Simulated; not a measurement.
**AlCl₂ (doublet): PBE, BLYP, r2SCAN, B97M-V, PBE0, B3LYP, wB97M-V, B2PLYP over vertical spin and charge gaps, def2-QZVPP**

Aim: run AlCl₂ (doublet) with these functionals over vertical spin and charge gaps, and hold them against the top wave-function level at the same points.

Computed with an electronic-structure code, Gaussian basis. Level: def2-QZVPP, all electrons in the functionals, frozen cores in the correlation of double hybrids and RPA.

To be run: PBE, BLYP, r2SCAN, B97M-V, PBE0, B3LYP, wB97M-V, B2PLYP, at charge 0, doublet; charge 0, quartet; charge 1, singlet; charge 1, triplet.

5 further runs of the same task are left out: 1 that didn't finish, 4 set aside as unsound or not needed.

### Step 1. What is computed

The geometry is a PBE0/def2-TZVP stationary point (not a proven minimum).

3 atoms, charge 0, spin multiplicity 2.

Atoms are counted from 1 here; the program's logs count them from 0.

Bond lengths: Al1–Cl2 2.103 Å, Al1–Cl3 2.103 Å. Angles: Cl2–Al1–Cl3 119.0°.

No dispersion term is added; B97M-V, wB97M-V hold VV10 nonlocal correlation. B3LYP takes the VWN-RPA correlation.

The geometry shown and the zero of energy belong to the point charge 0, doublet. The yardstick, UCCSD(T), and other wave-function levels (R restricted, U unrestricted, valence and pair active spaces) come from earlier runs.

### Step 2. PBE, charge 0, doublet

File in.yaml:

```yaml
crystal:
  periodic: [false, false, false]
  atoms:
    - {symbol: Al, position_ang: [0.000000, -0.773386, 0.000000]}
    - {symbol: Cl, position_ang: [0.000000, 0.294293, -1.811338]}
    - {symbol: Cl, position_ang: [0.000000, 0.294293, 1.811338]}
basis:
  gaussian: {orbitals: "def2-QZVPP.json"}
magnetization: {spin_polarized: true, initial_magnetization: 1}
hamiltonian: {xc: {name: PBE}}
output: {orbitals: {seedname: orbitals}}
```

Started as:

```console
$ dft run in.yaml --threads 1 --pin off --events-out ev --progress --plain --max-ram 2393MiB
```

What it wrote:

```text
Functional definition: PBE
  name "PBE"
  cite "Perdew, Burke & Ernzerhof, Phys. Rev. Lett. 77, 3865 (1996) doi:10.1103/PhysRevLett.77.3865"
  parent pbe
  parameter kappa = 0.804
  parameter beta = 0.06672455060314922
  exchange = pbe_x(kappa = kappa, mu = beta*pi^2/3)
  correlation = pbe_c(beta = beta)
1006 factors; their error is unknown
mean field evaluation 1: about -31631.5629 eV, gradient 1.7e1 eV
mean field evaluation 2: about -31630.0574 eV, gradient 2.5e1 eV
mean field evaluation 4: about -31633.0037 eV, gradient 1.3e0 eV
mean field evaluation 8: about -31633.0052 eV, gradient 1.2e-2 eV
mean field -31633.00515279 eV, -1162.4914977440 hartree, gradient 1.9e-5 eV, S^2 0.751781; 0 other end points of the search recorded, 0 dependent functions left out
reference -31633.00519075 eV, -1162.4914991389 hartree; 24, 23 occupied and 186, 187 virtual orbitals, 1006 factors
Total energy: -31633.00519075 eV, -1162.4914991389 hartree
```

It took 6.5 s on 1 thread of Arm Neoverse V2, shared host; peak memory 0.29 GiB.

From the report: ⟨S²⟩ of the determinant 0.752 (pure doublet: 0.75).

### Step 3. PBE, charge 0, quartet

Changes to in.yaml since step 2:

```diff
@@ -8,3 +8,3 @@
   gaussian: {orbitals: "def2-QZVPP.json"}
-magnetization: {spin_polarized: true, initial_magnetization: 1}
+magnetization: {spin_polarized: true, initial_magnetization: 3}
 hamiltonian: {xc: {name: PBE}}
```

Launched as before.

What it wrote, shortened:

```text
Functional definition: PBE
  name "PBE"
  cite "Perdew, Burke & Ernzerhof, Phys. Rev. Lett. 77, 3865 (1996) doi:10.1103/PhysRevLett.77.3865"
  parent pbe
[...]
1006 factors; their error is unknown
[...]
mean field -31627.35646160 eV, -1162.2839121715 hartree, gradient 2.9e-6 eV, S^2 3.752837; 15 other end points of the search recorded, 0 dependent functions left out
reference -31627.35650854 eV, -1162.2839138968 hartree; 25, 22 occupied and 185, 188 virtual orbitals, 1006 factors
Total energy: -31627.35650854 eV, -1162.2839138968 hartree
```

It took 80 s on 1 thread of Arm Neoverse V2, shared host; peak memory 0.6 GiB.

From the report: ⟨S²⟩ of the determinant 3.753 (pure quartet: 3.75).

From charge 0, doublet: +545.0 kJ/mol.

### Step 4. PBE, charge 1, singlet

Changes to in.yaml since step 3:

```diff
@@ -8,3 +8,3 @@
   gaussian: {orbitals: "def2-QZVPP.json"}
-magnetization: {spin_polarized: true, initial_magnetization: 3}
+total_charge: 1
 hamiltonian: {xc: {name: PBE}}
```

The command is unchanged.

What it wrote, shortened:

```text
Functional definition: PBE
  name "PBE"
  cite "Perdew, Burke & Ernzerhof, Phys. Rev. Lett. 77, 3865 (1996) doi:10.1103/PhysRevLett.77.3865"
  parent pbe
[...]
1006 factors; their error is unknown
[...]
mean field -31624.29868891 eV, -1162.1715410978 hartree, gradient 3.4e-5 eV, S^2 0.000000; 0 other end points of the search recorded, 0 dependent functions left out
reference -31624.29872626 eV, -1162.1715424704 hartree; 23, 23 occupied and 187, 187 virtual orbitals, 1006 factors
Total energy: -31624.29872626 eV, -1162.1715424704 hartree
```

Wall time 3.4 s (1 thread of Arm Neoverse V2, shared host).

From charge 0, doublet: +840.0 kJ/mol.

### Step 5. PBE, charge 1, triplet

Changes to in.yaml since step 4:

```diff
@@ -9,2 +9,3 @@
 total_charge: 1
+magnetization: {spin_polarized: true, initial_magnetization: 2}
 hamiltonian: {xc: {name: PBE}}
```

The command is unchanged.

What it wrote, shortened:

```text
Functional definition: PBE
  name "PBE"
  cite "Perdew, Burke & Ernzerhof, Phys. Rev. Lett. 77, 3865 (1996) doi:10.1103/PhysRevLett.77.3865"
  parent pbe
[...]
1006 factors; their error is unknown
[...]
mean field -31621.87809676 eV, -1162.0825859770 hartree, gradient 4.5e-6 eV, S^2 2.003190; 11 other end points of the search recorded, 0 dependent functions left out
reference -31621.87813786 eV, -1162.0825874874 hartree; 24, 22 occupied and 186, 188 virtual orbitals, 1006 factors
Total energy: -31621.87813786 eV, -1162.0825874874 hartree
```

It took 43 s on 1 thread of Arm Neoverse V2, shared host; peak memory 0.58 GiB.

From the report: ⟨S²⟩ of the determinant 2.003 (pure triplet: 2.00).

From charge 0, doublet: +1073.6 kJ/mol.

### Step 6. BLYP, charge 0, doublet

Changes to in.yaml since step 5:

```diff
@@ -8,5 +8,3 @@
   gaussian: {orbitals: "def2-QZVPP.json"}
-total_charge: 1
-magnetization: {spin_polarized: true, initial_magnetization: 2}
-hamiltonian: {xc: {name: PBE}}
-output: {orbitals: {seedname: orbitals}}
+magnetization: {spin_polarized: true, initial_magnetization: 1}
+hamiltonian: {xc: {name: BLYP}}
```

The command is unchanged.

What it wrote, shortened:

```text
Functional definition: BLYP
  name "BLYP"
  cite "Becke, Phys. Rev. A 38, 3098 (1988) doi:10.1103/PhysRevA.38.3098"
  cite "Lee, Yang & Parr, Phys. Rev. B 37, 785 (1988) doi:10.1103/PhysRevB.37.785"
[...]
1006 factors; their error is unknown
[...]
mean field -31647.01131179 eV, -1163.0062145935 hartree, gradient 2.3e-5 eV, S^2 0.751335; 0 other end points of the search recorded, 0 dependent functions left out
reference -31647.01159326 eV, -1163.0062249374 hartree; 24, 23 occupied and 186, 187 virtual orbitals, 1006 factors
Total energy: -31647.01159326 eV, -1163.0062249374 hartree
```

It took 6.5 s on 1 thread of Arm Neoverse V2, shared host; peak memory 0.29 GiB.

From the report: ⟨S²⟩ of the determinant 0.751 (pure doublet: 0.75).

### Step 7. BLYP, charge 0, quartet

Changes to in.yaml since step 6:

```diff
@@ -8,3 +8,3 @@
   gaussian: {orbitals: "def2-QZVPP.json"}
-magnetization: {spin_polarized: true, initial_magnetization: 1}
+magnetization: {spin_polarized: true, initial_magnetization: 3}
 hamiltonian: {xc: {name: BLYP}}
```

Launched as before.

What it wrote, shortened:

```text
Functional definition: BLYP
  name "BLYP"
  cite "Becke, Phys. Rev. A 38, 3098 (1988) doi:10.1103/PhysRevA.38.3098"
  cite "Lee, Yang & Parr, Phys. Rev. B 37, 785 (1988) doi:10.1103/PhysRevB.37.785"
[...]
1006 factors; their error is unknown
[...]
mean field -31641.27559012 eV, -1162.7954307101 hartree, gradient 8.0e-6 eV, S^2 3.752930; 15 other end points of the search recorded, 0 dependent functions left out
reference -31641.27588274 eV, -1162.7954414635 hartree; 25, 22 occupied and 185, 188 virtual orbitals, 1006 factors
Total energy: -31641.27588274 eV, -1162.7954414635 hartree
```

Wall time 75 s (1 thread of Arm Neoverse V2, shared host); peak memory 0.58 GiB.

From the report: ⟨S²⟩ of the determinant 3.753 (pure quartet: 3.75).

From charge 0, doublet: +553.4 kJ/mol.

### Step 8. BLYP, charge 1, singlet

Changes to in.yaml since step 7:

```diff
@@ -8,3 +8,3 @@
   gaussian: {orbitals: "def2-QZVPP.json"}
-magnetization: {spin_polarized: true, initial_magnetization: 3}
+total_charge: 1
 hamiltonian: {xc: {name: BLYP}}
```

Same command.

What it wrote, shortened:

```text
Functional definition: BLYP
  name "BLYP"
  cite "Becke, Phys. Rev. A 38, 3098 (1988) doi:10.1103/PhysRevA.38.3098"
  cite "Lee, Yang & Parr, Phys. Rev. B 37, 785 (1988) doi:10.1103/PhysRevB.37.785"
[...]
1006 factors; their error is unknown
[...]
mean field -31638.45811682 eV, -1162.6918904758 hartree, gradient 3.2e-5 eV, S^2 0.000000; 0 other end points of the search recorded, 0 dependent functions left out
reference -31638.45841774 eV, -1162.6919015345 hartree; 23, 23 occupied and 187, 187 virtual orbitals, 1006 factors
Total energy: -31638.45841774 eV, -1162.6919015345 hartree
```

Run time: 3.8 s. Hardware: 1 thread of Arm Neoverse V2, shared host.

From charge 0, doublet: +825.3 kJ/mol.

### Step 9. BLYP, charge 1, triplet

Changes to in.yaml since step 8:

```diff
@@ -9,2 +9,3 @@
 total_charge: 1
+magnetization: {spin_polarized: true, initial_magnetization: 2}
 hamiltonian: {xc: {name: BLYP}}
```

Launched as before.

What it wrote, shortened:

```text
Functional definition: BLYP
  name "BLYP"
  cite "Becke, Phys. Rev. A 38, 3098 (1988) doi:10.1103/PhysRevA.38.3098"
  cite "Lee, Yang & Parr, Phys. Rev. B 37, 785 (1988) doi:10.1103/PhysRevB.37.785"
[...]
1006 factors; their error is unknown
[...]
mean field -31636.07104911 eV, -1162.6041673557 hartree, gradient 7.1e-6 eV, S^2 2.003099; 11 other end points of the search recorded, 0 dependent functions left out
reference -31636.07135310 eV, -1162.6041785269 hartree; 24, 22 occupied and 186, 188 virtual orbitals, 1006 factors
Total energy: -31636.07135310 eV, -1162.6041785269 hartree
```

Wall time 62 s (1 thread of Arm Neoverse V2, shared host); peak memory 0.59 GiB.

From the report: ⟨S²⟩ of the determinant 2.003 (pure triplet: 2.00).

From charge 0, doublet: +1055.6 kJ/mol.

### Step 10. r2SCAN, charge 0, doublet

Changes to in.yaml since step 9:

```diff
@@ -8,4 +8,3 @@
   gaussian: {orbitals: "def2-QZVPP.json"}
-total_charge: 1
-magnetization: {spin_polarized: true, initial_magnetization: 2}
-hamiltonian: {xc: {name: BLYP}}
+magnetization: {spin_polarized: true, initial_magnetization: 1}
+hamiltonian: {xc: {name: r2SCAN}}
```

Launched as before.

What it wrote, shortened:

```text
Functional definition: r2SCAN
  name "r2SCAN"
  cite "Furness, Kaplan, Ning, Perdew & Sun, J. Phys. Chem. Lett. 11, 8208 (2020) doi:10.1021/acs.jpclett.0c02405"
  cite "Furness, Kaplan, Ning, Perdew & Sun, J. Phys. Chem. Lett. 11, 9248 (2020) doi:10.1021/acs.jpclett.0c03077"
  parent r2scan
[...]
1006 factors; their error is unknown
[...]
mean field -31644.60950555 eV, -1162.9179498421 hartree, gradient 4.7e-5 eV, S^2 0.752854; 0 other end points of the search recorded, 0 dependent functions left out
reference -31644.60952093 eV, -1162.9179504075 hartree; 24, 23 occupied and 186, 187 virtual orbitals, 1006 factors
Total energy: -31644.60952093 eV, -1162.9179504075 hartree
```

It took 17 s on 1 thread of Arm Neoverse V2, shared host; peak memory 0.33 GiB.

From the report: ⟨S²⟩ of the determinant 0.753 (pure doublet: 0.75).

### Step 11. r2SCAN, charge 0, quartet

Changes to in.yaml since step 10:

```diff
@@ -8,3 +8,3 @@
   gaussian: {orbitals: "def2-QZVPP.json"}
-magnetization: {spin_polarized: true, initial_magnetization: 1}
+magnetization: {spin_polarized: true, initial_magnetization: 3}
 hamiltonian: {xc: {name: r2SCAN}}
```

Launched as before.

What it wrote, shortened:

```text
Functional definition: r2SCAN
  name "r2SCAN"
  cite "Furness, Kaplan, Ning, Perdew & Sun, J. Phys. Chem. Lett. 11, 8208 (2020) doi:10.1021/acs.jpclett.0c02405"
  cite "Furness, Kaplan, Ning, Perdew & Sun, J. Phys. Chem. Lett. 11, 9248 (2020) doi:10.1021/acs.jpclett.0c03077"
  parent r2scan
[...]
1006 factors; their error is unknown
[...]
mean field -31638.83619682 eV, -1162.7057846598 hartree, gradient 2.6e-6 eV, S^2 3.756157; 16 other end points of the search recorded, 0 dependent functions left out
reference -31638.83621876 eV, -1162.7057854660 hartree; 25, 22 occupied and 185, 188 virtual orbitals, 1006 factors
Total energy: -31638.83621876 eV, -1162.7057854660 hartree
```

Run time: 4.6 min. Hardware: 1 thread of Arm Neoverse V2, shared host; peak memory 0.64 GiB.

From the report: ⟨S²⟩ of the determinant 3.756 (pure quartet: 3.75).

From charge 0, doublet: +557.0 kJ/mol.

### Step 12. r2SCAN, charge 1, singlet

Changes to in.yaml since step 11:

```diff
@@ -8,3 +8,3 @@
   gaussian: {orbitals: "def2-QZVPP.json"}
-magnetization: {spin_polarized: true, initial_magnetization: 3}
+total_charge: 1
 hamiltonian: {xc: {name: r2SCAN}}
```

Same command.

What it wrote, shortened:

```text
Functional definition: r2SCAN
  name "r2SCAN"
  cite "Furness, Kaplan, Ning, Perdew & Sun, J. Phys. Chem. Lett. 11, 8208 (2020) doi:10.1021/acs.jpclett.0c02405"
  cite "Furness, Kaplan, Ning, Perdew & Sun, J. Phys. Chem. Lett. 11, 9248 (2020) doi:10.1021/acs.jpclett.0c03077"
  parent r2scan
[...]
1006 factors; their error is unknown
[...]
mean field -31635.72312378 eV, -1162.5913813356 hartree, gradient 1.4e-5 eV, S^2 0.000000; 0 other end points of the search recorded, 0 dependent functions left out
reference -31635.72313472 eV, -1162.5913817377 hartree; 23, 23 occupied and 187, 187 virtual orbitals, 1006 factors
Total energy: -31635.72313472 eV, -1162.5913817377 hartree
```

Run time: 7.5 s. Hardware: 1 thread of Arm Neoverse V2, shared host; peak memory 0.26 GiB.

From charge 0, doublet: +857.4 kJ/mol.

### Step 13. r2SCAN, charge 1, triplet

Changes to in.yaml since step 12:

```diff
@@ -9,2 +9,3 @@
 total_charge: 1
+magnetization: {spin_polarized: true, initial_magnetization: 2}
 hamiltonian: {xc: {name: r2SCAN}}
```

Launched as before.

What it wrote, shortened:

```text
Functional definition: r2SCAN
  name "r2SCAN"
  cite "Furness, Kaplan, Ning, Perdew & Sun, J. Phys. Chem. Lett. 11, 8208 (2020) doi:10.1021/acs.jpclett.0c02405"
  cite "Furness, Kaplan, Ning, Perdew & Sun, J. Phys. Chem. Lett. 11, 9248 (2020) doi:10.1021/acs.jpclett.0c03077"
  parent r2scan
[...]
1006 factors; their error is unknown
[...]
mean field -31633.26722065 eV, -1162.5011285603 hartree, gradient 3.2e-6 eV, S^2 2.006824; 12 other end points of the search recorded, 0 dependent functions left out
reference -31633.26723583 eV, -1162.5011291180 hartree; 24, 22 occupied and 186, 188 virtual orbitals, 1006 factors
Total energy: -31633.26723583 eV, -1162.5011291180 hartree
```

Run time: 2.4 min. Hardware: 1 thread of Arm Neoverse V2, shared host; peak memory 0.64 GiB.

From the report: ⟨S²⟩ of the determinant 2.007 (pure triplet: 2.00).

From charge 0, doublet: +1094.4 kJ/mol.

(Continued in part 2 of 3.)
